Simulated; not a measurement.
**AlS (quartet): correlated methods under varied settings at distance Al1–S2 = 2.012 Å**

What do other methods and options give for AlS (quartet) at this geometry, and how long do they take?

The runs use an electronic-structure code, Gaussian basis; the settings change from run to run.

23 further runs of the same task are left out: 16 that didn't finish, 7 set aside as unsound or not needed. Runs told in other sessions of the task aren't counted.

### Step 1. The geometry

The geometry derives from a PBE0/def2-TZVP stationary point (not a proven minimum). One bond is set to the value named and the two fragments are kept rigid.

2 atoms, charge 0, spin multiplicity 4.

Atoms are counted from 1 here; the program's logs count them from 0.

Bond lengths: Al1–S2 2.012 Å.

### Step 2. CCSD/6-31G

in.yaml

```yaml
crystal:
  periodic: [false, false, false]
  atoms:
    - {symbol: Al, position_ang: [0.000000, 0.000000, 0.000000]}
    - {symbol: S, position_ang: [0.000000, 0.000000, 2.012000]}
basis:
  gaussian: {orbitals: 6-31G}
magnetization: {spin_polarized: true, initial_magnetization: 3}
hamiltonian: {xc: {name: B3LYP}, pseudopotentials: {relativity: none}}
correlation: {method: ccsd, electrons: outside_noble_gas}
```

Started as:

```
> dft run in.yaml --threads 1 --pin off --events-out ev --progress --plain --max-ram 2393MiB
```

Log, shortened:

```text
Functional definition: B3LYP
  name "B3LYP"
  cite "Stephens, Devlin, Chabalowski & Frisch, J. Phys. Chem. 98, 11623 (1994) doi:10.1021/j100096a001"
  cite "Becke, Phys. Rev. A 38, 3098 (1988) doi:10.1103/PhysRevA.38.3098"
  cite "Lee, Yang & Parr, Phys. Rev. B 37, 785 (1988) doi:10.1103/PhysRevB.37.785"
  cite "Vosko, Wilk & Nusair, Can. J. Phys. 58, 1200 (1980) doi:10.1139/p80-159"
[...]
279 factors; integrals over basis functions are off by at most 1.1e-4 eV
[...]
mean field -17427.68606684 eV, -640.4556500464 hartree, gradient 3.2e-6 eV, S^2 3.751159; 8 other end points of the search recorded, 0 dependent functions left out
10 core orbitals not correlated: weight in the atoms' cores, before any rotation towards them, 1.000 or more for the frozen orbitals, at most 0.000 for the correlated occupied ones
reference -17395.93325772 eV, -639.2887558343 hartree; 6, 3 occupied and 10, 13 virtual orbitals, 279 factors
second order -1.25801894 eV of doubles, -0.11838157 eV of singles
cycle   1  -1.51184486 eV  change   -1.4e-1 eV  update   5.5e-2
[...]
cycle  14  -1.67941794 eV  change    1.1e-6 eV  update   5.6e-6
WARN: the results are in doubt because among natural orbitals full CI differs from the method by -0.113 eV
Total energy: -17397.61267566 eV, -639.3504733052 hartree
In doubt: among natural orbitals full CI differs from the method by -0.113 eV
```

Run time: 2.4 s. Hardware: 1 thread of INTEL XEON PLATINUM 8581C at 2.30GHz, shared host.

From the report: ⟨S²⟩ of the determinant 3.751 (pure quartet: 3.75); correlation -1.6794 eV; T1 0.020; largest double amplitude 0.28. The orbitals are Kohn-Sham ones, so correlation energy and T1 don't compare with those on Hartree-Fock orbitals. Mind the lines of doubt at the end of the log.

### Step 3. CCSD(T) on ROHF/6-31G

in.yaml

```yaml
crystal:
  periodic: [false, false, false]
  atoms:
    - {symbol: Al, position_ang: [0.000000, 0.000000, 0.000000]}
    - {symbol: S, position_ang: [0.000000, 0.000000, 2.012000]}
basis:
  gaussian: {orbitals: 6-31G}
magnetization: {spin_polarized: false, initial_magnetization: 3}
correlation: {method: ccsd_t, electrons: outside_noble_gas}
accuracy: high
```

Same command.

Log, shortened:

```text
Functional definition: HF
  name "HF"
  cite "Fock, Z. Phys. 61, 126 (1930) doi:10.1007/BF01340294"
  parent pbe
[...]
519 factors; integrals over basis functions are off by at most 3.1e-9 eV
[...]
mean field -17396.16417772 eV, -639.2972419875 hartree, gradient 8.0e-9 eV, S^2 3.750000; 13 other end points of the search recorded, 0 dependent functions left out
[...]
determinant -17396.16417772 eV, -639.2972419875 hartree, with singles and doubles -17397.66537579 eV, -639.3524099991 hartree
determinant -17395.86944634 eV, -639.2864108093 hartree, with singles and doubles -17397.32939898 eV, -639.3400630790 hartree
determinant -17393.98780141 eV, -639.2172616334 hartree, with singles and doubles -17395.46533865 eV, -639.2715601253 hartree
determinant -17393.07573036 eV, -639.1837436405 hartree, with singles and doubles -17394.65082637 eV, -639.2416273514 hartree
determinant -17392.79986354 eV, -639.1736057218 hartree, with singles and doubles -17394.67393125 eV, -639.2424764401 hartree
determinant -17396.16417772 eV, -639.2972419875 hartree, with singles and doubles -17397.70349057 eV, -639.3538106916 hartree
determinant -17395.86944634 eV, -639.2864108093 hartree, with singles and doubles -17397.33914527 eV, -639.3404212486 hartree
10 core orbitals not correlated: weight in the atoms' cores, before any rotation towards them, 1.000 or more for the frozen orbitals, at most 0.000 for the correlated occupied ones
reference -17396.16417772 eV, -639.2972419875 hartree; 6, 3 occupied and 10, 13 virtual orbitals, 519 factors
second order -1.14265221 eV of doubles, -0.01460140 eV of singles
cycle   1  -1.53931344 eV  change   -5.8e-7 eV  update   3.4e-6
[...]
cycle  21  -1.53931389 eV  change   5.5e-10 eV  update  7.1e-10
perturbative correction -0.08182753 eV, -0.0030071062 hartree
Total energy: -17397.78531913 eV, -639.3568178357 hartree
```

Wall time 1.6 s (1 thread of INTEL XEON PLATINUM 8581C at 2.30GHz, shared host).

From the report: correlation -1.6211 eV; T1 0.025; largest double amplitude 0.28.

### Step 4. CCSD(T)/STO-3G

in.yaml

```yaml
crystal:
  periodic: [false, false, false]
  atoms:
    - {symbol: Al, position_ang: [0.000000, 0.000000, 0.000000]}
    - {symbol: S, position_ang: [0.000000, 0.000000, 2.012000]}
basis:
  gaussian: {orbitals: STO-3G, point_charges: [{charge: -1.00, position_ang: [4.000, 0.874, 0.971]}]}
magnetization: {spin_polarized: false, initial_magnetization: 3}
hamiltonian: {xc: {name: PBE}}
correlation: {method: ccsd_t, electrons: valence}
scf: {lower_state_search: light}
```

Launched as before.

Log, shortened:

```text
Functional definition: PBE
  name "PBE"
  cite "Perdew, Burke & Ernzerhof, Phys. Rev. Lett. 77, 3865 (1996) doi:10.1103/PhysRevLett.77.3865"
  parent pbe
[...]
186 factors; integrals over basis functions are off by at most 1.1e-5 eV
[...]
mean field -17216.96808656 eV, -632.7119071009 hartree, gradient 1.9e-8 eV, S^2 3.750000; 9 other end points of the search recorded, 0 dependent functions left out
[...]
10 core orbitals not correlated: weight in the atoms' cores, before any rotation towards them, 0.999 or more for the frozen orbitals, at most 0.000 for the correlated occupied ones
reference -17197.75311659 eV, -632.0057699790 hartree; 6, 3 occupied and 2, 5 virtual orbitals, 186 factors
second order -0.54146536 eV of doubles, -0.18815470 eV of singles
cycle   1  -0.74131348 eV  change   -2.4e-2 eV  update   4.7e-2
[...]
cycle  24  -0.89716240 eV  change    1.0e-5 eV  update   7.4e-6
perturbative correction -0.07692070 eV, -0.0028267838 hartree
Total energy: -17198.72719970 eV, -632.0415668729 hartree
```

Run time: 1.9 s. Hardware: 1 thread of INTEL XEON PLATINUM 8581C at 2.30GHz, shared host.

From the report: correlation -0.9741 eV; T1 0.039; largest double amplitude 0.43. The orbitals are Kohn-Sham ones, so correlation energy and T1 don't compare with those on Hartree-Fock orbitals.

### Step 5. BCCD(T)/6-31G

in.yaml

```yaml
crystal:
  periodic: [false, false, false]
  atoms:
    - {symbol: Al, position_ang: [0.000000, 0.000000, 0.000000]}
    - {symbol: S, position_ang: [0.000000, 0.000000, 2.012000]}
basis:
  gaussian: {orbitals: 6-31G}
magnetization: {spin_polarized: true, initial_magnetization: 3}
hamiltonian: {xc: {name: r2SCAN}}
correlation: {method: bccd_t, electrons: outside_noble_gas, diis_vectors: 1}
scf: {lower_state_search: off}
```

Same command.

Log, shortened:

```text
Functional definition: r2SCAN
  name "r2SCAN"
  cite "Furness, Kaplan, Ning, Perdew & Sun, J. Phys. Chem. Lett. 11, 8208 (2020) doi:10.1021/acs.jpclett.0c02405"
  cite "Furness, Kaplan, Ning, Perdew & Sun, J. Phys. Chem. Lett. 11, 9248 (2020) doi:10.1021/acs.jpclett.0c03077"
  parent r2scan
[...]
279 factors; integrals over basis functions are off by at most 1.1e-4 eV
[...]
mean field -17425.40220425 eV, -640.3717196444 hartree, gradient 1.2e-6 eV, S^2 3.751901; 0 other end points of the search recorded, 0 dependent functions left out
10 core orbitals not correlated: weight in the atoms' cores, before any rotation towards them, 1.000 or more for the frozen orbitals, at most 0.000 for the correlated occupied ones
reference -17395.99411767 eV, -639.2909923960 hartree; 6, 3 occupied and 10, 13 virtual orbitals, 279 factors
second order -1.24997789 eV of doubles, -0.09968837 eV of singles
cycle   1  -1.47470574 eV  change   -1.3e-1 eV  update   5.8e-2
[...]
cycle  26  -1.63843497 eV  change    3.5e-6 eV  update   2.6e-6
perturbative correction -0.09183032 eV, -0.0033747020 hartree
Total energy: -17397.72438295 eV, -639.3545784725 hartree
Checks for a lower state left out: stability, starts, cluster_reference, orbital_swaps, neighbouring_geometries, increment
```

It took 0.93 s on 1 thread of INTEL XEON PLATINUM 8581C at 2.30GHz, shared host.

From the report: ⟨S²⟩ of the determinant 3.752 (pure quartet: 3.75); correlation -1.7303 eV; largest double amplitude 0.29.

### Step 6. MRCISD+Q(3,8)/6-31G

in.yaml

```yaml
crystal:
  periodic: [false, false, false]
  atoms:
    - {symbol: Al, position_ang: [0.000000, 0.000000, 0.000000]}
    - {symbol: S, position_ang: [0.000000, 0.000000, 2.012000]}
basis:
  gaussian: {orbitals: 6-31G}
magnetization: {spin_polarized: false, initial_magnetization: 3}
correlation: {method: fic_mrcisd_q, electrons: outside_noble_gas, active_space: {window: {electrons: 3, orbitals: 8}}}
```

Launched as before.

Log, shortened:

```text
Functional definition: HF
  name "HF"
  cite "Fock, Z. Phys. 61, 126 (1930) doi:10.1007/BF01340294"
  parent pbe
[...]
279 factors; integrals over basis functions are off by at most 1.1e-4 eV
[...]
mean field -17396.16403534 eV, -639.2972367552 hartree, gradient 3.3e-6 eV, S^2 3.750000; 9 other end points of the search recorded, 0 dependent functions left out
reference -17396.16403534 eV, -639.2972367552 hartree; 16, 13 occupied and 10, 13 virtual orbitals, 279 factors
state -17396.19731976 eV, -639.2984599350 hartree
contracted CI cycle   1: correlation 0.00000000 eV, 0.0000000000 hartree, residual 7.55e0 eV
contracted CI cycle   2: correlation -1.30104078 eV, -0.0478123667 hartree, residual 1.66e0 eV
contracted CI cycle   3: correlation -1.40909119 eV, -0.0517831460 hartree, residual 6.26e-1 eV
contracted CI cycle   4: correlation -1.42786497 eV, -0.0524730696 hartree, residual 2.88e-1 eV
contracted CI cycle   5: correlation -1.43462171 eV, -0.0527213753 hartree, residual 2.34e-1 eV
contracted CI cycle   6: correlation -1.43970628 eV, -0.0529082298 hartree, residual 1.90e-1 eV
contracted CI cycle   7: correlation -1.44126169 eV, -0.0529653901 hartree, residual 7.60e-2 eV
contracted CI cycle   8: correlation -1.44148125 eV, -0.0529734587 hartree, residual 2.65e-2 eV
contracted CI cycle   9: correlation -1.44150948 eV, -0.0529744962 hartree, residual 1.06e-2 eV
contracted CI cycle  10: correlation -1.44151428 eV, -0.0529746727 hartree, residual 4.02e-3 eV
contracted CI cycle  11: correlation -1.44151485 eV, -0.0529746936 hartree, residual 1.22e-3 eV
contracted CI cycle  12: correlation -1.44151490 eV, -0.0529746954 hartree, residual 3.64e-4 eV
state -17396.19731976 eV, -639.2984599350 hartree; corrected -17397.74860704 eV, -639.3554686911 hartree
WARN: 1 active orbitals are nearly empty or full. The corrections depend on them more than the energy does, and are more stable in an active space without them
Total energy: -17397.74860704 eV, -639.3554686911 hartree
```

Run time: 3.2 s. Hardware: 1 thread of INTEL XEON PLATINUM 8581C at 2.30GHz, shared host.

From the report: 28 determinants; active occupations 1.00, 1.00, 1.00, 0.00, 0.00, 0.00, 0.00, 0.00. The report marks this result as in doubt.

### Step 7. BCCD on ROHF/6-31G

in.yaml

```yaml
crystal:
  periodic: [false, false, false]
  atoms:
    - {symbol: Al, position_ang: [0.000000, 0.000000, 0.000000]}
    - {symbol: S, position_ang: [0.000000, 0.000000, 2.012000]}
basis:
  gaussian: {orbitals: 6-31G}
magnetization: {spin_polarized: false, initial_magnetization: 3}
hamiltonian: {pseudopotentials: {relativity: scalar}}
correlation: {method: bccd, electrons: outside_noble_gas}
scf: {omitted_lower_state_checks: [cluster_reference]}
output: {forces: true}
```

Same command.

Log, shortened:

```text
Functional definition: HF
  name "HF"
  cite "Fock, Z. Phys. 61, 126 (1930) doi:10.1007/BF01340294"
  parent pbe
[...]
279 factors; integrals over basis functions are off by at most 1.1e-4 eV
[...]
mean field -17433.21434679 eV, -640.6588105875 hartree, gradient 3.7e-6 eV, S^2 3.750000; 9 other end points of the search recorded, 0 dependent functions left out
10 core orbitals not correlated: weight in the atoms' cores, before any rotation towards them, 1.000 or more for the frozen orbitals, at most 0.000 for the correlated occupied ones
reference -17433.21434679 eV, -640.6588105875 hartree; 6, 3 occupied and 10, 13 virtual orbitals, 279 factors
second order -1.14143766 eV of doubles, -0.01472514 eV of singles
cycle   1  -1.35418312 eV  change   -2.0e-1 eV  update   5.8e-2
[...]
cycle  18  -1.52724591 eV  change    2.1e-7 eV  update   1.8e-7
WARN: the results are in doubt because among natural orbitals full CI differs from the method by -0.109 eV
[...]
Total energy: -17434.74159270 eV, -640.7149358394 hartree
Relativity: scalar
Atom 0 at     0.000000     0.000000     0.000000 Å, force     0.000000    -0.000000    -6.362901 eV/Å
Atom 1 at     0.000000     0.000000     2.012000 Å, force     0.000000    -0.000000     6.362901 eV/Å
Dipole moment:    -0.000000     0.000000    -0.222703 e Å
In doubt: among natural orbitals full CI differs from the method by -0.109 eV
Checks for a lower state left out: cluster_reference
```

Run time: 0.9 s. Hardware: 1 thread of INTEL XEON PLATINUM 8581C at 2.30GHz, shared host.

From the report: correlation -1.5272 eV; largest double amplitude 0.28. The program marks this result as in doubt; its last lines say why.

### Step 8. CISD/6-31G

in.yaml

```yaml
crystal:
  periodic: [false, false, false]
  atoms:
    - {symbol: Al, position_ang: [0.000000, 0.000000, 0.000000]}
    - {symbol: S, position_ang: [0.000000, 0.000000, 2.012000]}
basis:
  gaussian: {orbitals: 6-31G}
magnetization: {spin_polarized: false, initial_magnetization: 3}
correlation: {active_space: {ras: {orbitals: [3, 3, 10], electrons: 9, max_holes: 2, max_particles: 2}, fixed_orbitals: true}}
accuracy: high
```

Launched as before.

Log, shortened:

```text
Functional definition: HF
  name "HF"
  cite "Fock, Z. Phys. 61, 126 (1930) doi:10.1007/BF01340294"
  parent pbe
[...]
519 factors; integrals over basis functions are off by at most 3.1e-9 eV
[...]
mean field -17396.16417772 eV, -639.2972419875 hartree, gradient 8.0e-9 eV, S^2 3.750000; 9 other end points of the search recorded, 0 dependent functions left out
reference -17396.16417772 eV, -639.2972419875 hartree; 16, 13 occupied and 10, 13 virtual orbitals, 519 factors
state -17397.67460458 eV, -639.3527491510 hartree
Total energy: -17397.67460458 eV, -639.3527491510 hartree
```

It took 1.1 s on 1 thread of INTEL XEON PLATINUM 8581C at 2.30GHz, shared host.

From the report: 3,231 determinants.

### Step 9. MRCISD+Q(relaxed)(5,5)/6-31G*

in.yaml

```yaml
crystal:
  periodic: [false, false, false]
  atoms:
    - {symbol: Al, position_ang: [0.000000, 0.000000, 0.000000]}
    - {symbol: S, position_ang: [0.000000, 0.000000, 2.012000]}
basis:
  gaussian: {orbitals: "6-31G*"}
magnetization: {spin_polarized: false, initial_magnetization: 3}
correlation: {method: fic_mrcisd_q_relaxed, electrons: outside_noble_gas, active_space: {window: {electrons: 5, orbitals: 5}}}
scf: {lower_state_search: off}
```

The command is unchanged.

Log, shortened:

```text
Functional definition: HF
  name "HF"
  cite "Fock, Z. Phys. 61, 126 (1930) doi:10.1007/BF01340294"
  parent pbe
[...]
331 factors; integrals over basis functions are off by at most 1.1e-3 eV
[...]
mean field -17396.94461485 eV, -639.3259225230 hartree, gradient 2.1e-6 eV, S^2 3.750000; 0 other end points of the search recorded, 0 dependent functions left out
reference -17396.94461485 eV, -639.3259225230 hartree; 16, 13 occupied and 22, 25 virtual orbitals, 331 factors
state -17397.38900670 eV, -639.3422536224 hartree
contracted CI cycle   1: correlation -0.00000000 eV, -0.0000000000 hartree, residual 1.48e1 eV
contracted CI cycle   2: correlation -3.66509903 eV, -0.1346899051 hartree, residual 1.99e0 eV
contracted CI cycle   3: correlation -3.75784922 eV, -0.1380984117 hartree, residual 5.92e-1 eV
contracted CI cycle   4: correlation -3.76660440 eV, -0.1384201586 hartree, residual 2.02e-1 eV
contracted CI cycle   5: correlation -3.76790939 eV, -0.1384681162 hartree, residual 9.09e-2 eV
contracted CI cycle   6: correlation -3.76816916 eV, -0.1384776625 hartree, residual 4.05e-2 eV
contracted CI cycle   7: correlation -3.76821052 eV, -0.1384791824 hartree, residual 1.22e-2 eV
contracted CI cycle   8: correlation -3.76821412 eV, -0.1384793147 hartree, residual 4.10e-3 eV
contracted CI cycle   9: correlation -3.76821451 eV, -0.1384793292 hartree, residual 1.27e-3 eV
contracted CI cycle  10: correlation -3.76821455 eV, -0.1384793306 hartree, residual 3.46e-4 eV
state -17397.38900670 eV, -639.3422536224 hartree; corrected -17401.45294499 eV, -639.4916005999 hartree
Total energy: -17401.45294499 eV, -639.4916005999 hartree
Checks for a lower state left out: stability, starts, cluster_reference, orbital_swaps, neighbouring_geometries, increment
```

Wall time 0.63 s (1 thread of INTEL XEON PLATINUM 8581C at 2.30GHz, shared host).

From the report: 9 determinants; active occupations 1.50, 1.50, 1.00, 0.50, 0.50.

### Step 10. MP2 on UHF/def2-SVP

in.yaml

```yaml
crystal:
  periodic: [false, false, false]
  atoms:
    - {symbol: Al, position_ang: [0.000000, 0.000000, 0.000000]}
    - {symbol: S, position_ang: [0.000000, 0.000000, 2.012000]}
basis:
  gaussian: {orbitals: def2-SVP}
magnetization: {spin_polarized: true, initial_magnetization: 3}
correlation: {method: mp2, electrons: outside_noble_gas}
accuracy: high
scf: {lower_state_search: full}
```

The command is unchanged.

Log, shortened:

```text
Functional definition: HF
  name "HF"
  cite "Fock, Z. Phys. 61, 126 (1930) doi:10.1007/BF01340294"
  parent pbe
[...]
571 factors; integrals over basis functions are off by at most 4.0e-9 eV
[...]
mean field -17392.56282050 eV, -639.1648945507 hartree, gradient 1.3e-8 eV, S^2 3.758874; 15 other end points of the search recorded, 0 dependent functions left out
10 core orbitals not correlated: weight in the atoms' cores, before any rotation towards them, 1.000 or more for the frozen orbitals, at most 0.000 for the correlated occupied ones
reference -17392.56282050 eV, -639.1648945507 hartree; 6, 3 occupied and 20, 23 virtual orbitals, 571 factors
second order -3.36021778 eV of doubles, -0.00000000 eV of singles
Total energy: -17395.92303827 eV, -639.2883802763 hartree
```

Wall time 1.1 s (1 thread of INTEL XEON PLATINUM 8581C at 2.30GHz, shared host).

From the report: ⟨S²⟩ of the determinant 3.759 (pure quartet: 3.75).

### Step 11. The runs in one table


```csv
level,correlated,functions,energy (eV),from FCI (meV),time
CCSD/6-31G (on B3LYP orbitals) †,outside noble gas,26,-17397.6127,,2.4 s
CCSD(T) on ROHF/6-31G,outside noble gas,26,-17397.7853,129.2,1.6 s
"CCSD(T)/STO-3G (beside a point charge, on PBE orbitals)",valence,18,-17198.7272,,1.9 s
BCCD(T)/6-31G (on r2SCAN orbitals),outside noble gas,26,-17397.7244,190.1,0.93 s
"MRCISD+Q(3,8)/6-31G †",outside noble gas,26,-17397.7486,165.9,3.2 s
BCCD on ROHF/6-31G (relativity set) †,outside noble gas,26,-17434.7416,,0.9 s
CISD/6-31G,outside noble gas,26,-17397.6746,239.9,1.1 s
"MRCISD+Q(relaxed)(5,5)/6-31G*",outside noble gas,38,-17401.4529,,0.63 s
MP2 on UHF/def2-SVP,outside noble gas,36,-17395.9230,,1.1 s
```

### Step 12. Outcome

| quantity | value |
| --- | --- |
| runs | 9 |
| quickest | MRCISD+Q(relaxed)(5,5)/6-31G*, 0.63 s |
| slowest | MRCISD+Q(3,8)/6-31G †, 3.2 s |

Total energies in different bases, with other cores or another treatment of relativity can't be set against each other. MRCISD+Q(3,8)/6-31G † took 5 times as long as MRCISD+Q(relaxed)(5,5)/6-31G*; the jobs differ in more than the method. Among the correlated runs with a miss given, it spans +129 to +240 meV. Cores frozen from Kohn-Sham orbitals shift the total energy.

Hardware for the timed runs behind this: one thread of Intel Xeon Platinum 8581C. The machines were shared, and the program was a development build.
